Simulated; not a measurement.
## Property card for HfO2

HfO2:
```
HfO2
1.0
    5.11395     0.00000     0.00000
    0.00000     5.18178     0.00000
   -0.87096     0.00000     5.22308
Hf O
4 8
Cartesian
  1.23114   0.21675   1.08754
  3.44733   2.80764   1.52400
  3.01185   4.96503   4.13554
  0.79566   2.37414   3.69908
  0.05885   1.72975   1.79651
  4.61962   4.32064   0.81503
  4.18415   3.45204   3.42657
 -0.37663   0.86115   4.40805
  1.87408   3.92612   2.49928
  2.80439   1.33523   0.11226
  2.36891   1.25567   2.72380
  1.43860   3.84656   5.11082
```

Space group P2_1/c (No. 14); conventional cell a = 5.1139 Å, b = 5.1818 Å, c = 5.2952 Å, α = γ = 90.00°, β = 99.47°.

Method: r²SCAN (plane waves, PAW). Geometry: relaxed at this level of theory. Other levels are named where they apply.

Cell and energy:

- Volume per atom: 11.53 Å³
- Density: 10.10 g/cm³
- Formation energy from the elements (no fitted shifts): -364 kJ/mol of atoms

Electronic structure:

- Band gap: 4.59 eV (indirect)
- Valence-band maximum: at Γ
- Conduction-band minimum: at Y2 (k = 0.500, 0.000, 0.000 in fractions of the reciprocal vectors)
- Smallest direct gap on the standard path: 4.68 eV
- Electron effective mass: 1.0, 1.0, 5.1 mₑ (principal values)
- Electron effective mass with spin–orbit coupling: 1.0, 1.0, 5.4 mₑ (principal values)
- Hole effective mass: 2.1, 2.1, 8.0 mₑ (principal values)
- Hole effective mass with spin–orbit coupling: 2.1, 2.1, 8.2 mₑ (principal values)
- HSE06 gap on the r²SCAN cell: 5.69 eV
- Gap with spin–orbit coupling: 4.59 eV

Mechanics:

- Elastic constants (relaxed ions, GPa) = C11 = 346, C22 = 430, C33 = 281, C12 = 180, C13 = 96.9, C23 = 173, C44 = 96.4, C55 = 99.8, C66 = 142, C15 = 47.6, C25 = -9.3, C35 = 7.3, C46 = -10.8
- Mechanical stability = stable (all eigenvalues of C positive)
- Hill bulk and shear moduli = 206 and 103 GPa
- Young's modulus = 266 GPa
- Poisson's ratio = 0.29
- Debye temperature from the elastic constants = 470 K

Dielectric response:

Electronic dielectric constant ε∞ (DFPT): 4.62 (xx), 4.63 (yy), 4.37 (zz)
Static dielectric constant ε0 (ions relaxed, cell fixed): 19.8 (xx), 18.3 (yy), 15.0 (zz)
Born charges (a third of the trace): Hf +5.14, O -2.59 to -2.55 e

Phonons:

- Highest zone-centre frequency (without LO–TO term): 770 cm⁻¹
- Zone-centre stability: no imaginary mode at Γ

Charges:

Bader charges: Hf +2.73, O -1.39 to -1.34 e

Measured values beside these (the calculation is for a static lattice, so differences also hold thermal and zero-point effects unless the basis says static lattice):

```tsv
quantity	measured	r²SCAN	basis and source
gap (eV)	5.70	4.59 (4.59 with spin–orbit coupling); HSE06 5.69	temperature not stated; as given in Kamal Choudhary, Qin Zhang, Andrew C.E. Reid et al., Scientific Data (2018), arXiv:1804.01032
```

The r²SCAN relaxation kept the symmetry of its start. The run is not spin-polarised. The references are the lowest solids computed at this level, not always the standard phases (solids in place of the gases). Spin–orbit coupling is left out wherever it is not named.

Potentials: the later of the program's two PAW sets.
